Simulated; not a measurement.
With PBEsol in a plane-wave PAW code, BAs in the zinc blende structure (F-43m) relaxes to a = 4.768 Å. As has 4 nearest neighbours from 2.06 Å (tetrahedral); B has 4 nearest neighbours from 2.06 Å (tetrahedral). Against the elements it lies at -0.038 eV/atom, with no fitted shifts.

It is gapped at this level: 1.08 eV (indirect). The valence maximum lies at Γ and the conduction minimum on the Γ–X line, 80 % of the way from Γ (6 equivalent valleys). The screened hybrid HSE06 puts the gap at 1.82 eV. Gap from PBEsol with spin–orbit coupling: 1.01 eV. Electrons at the band edge weigh 0.21, 0.21, 1.1 mₑ (principal values).

An equation-of-state fit gives a bulk modulus of 140 GPa. The relaxed-ion elastic constants in GPa are C11 = 278, C12 = 71.8, C44 = 150. The elastic constants imply a Debye temperature near 680 K. Perturbation theory gives ε∞ = 9.87. Born charges are As +0.49, B -0.49 e.

Measured, for comparison: gap (eV) 1.82 [indirect, absorption edge; room temperature; sources disagree; as given in Joon Sang Kang, Man Li, Huan Wu et al., Applied Physics Letters (2019), arXiv:1911.11281] against 1.08 (1.01 with spin–orbit coupling); HSE06 1.82; a (Å) 4.777 [room temperature; as given in M J Lucero, T M Henderson, G E Scuseria, Journal of Physics Condensed Matter (2012), arXiv:1111.4515] against 4.768; B₀ (GPa) 142 [temperature not stated; as given in PMC11618452 (zinc blende boron arsenide), quoting Tian et al.] against 140. The calculation is for a static lattice.

The cell was relaxed with PBEsol under the symmetry of its start. The references are the lowest solids computed at this level, not always the standard phases. Scalar-relativistic: spin–orbit coupling is off unless named, which matters more the heavier the elements.

Potentials: the later of the program's two PAW sets.
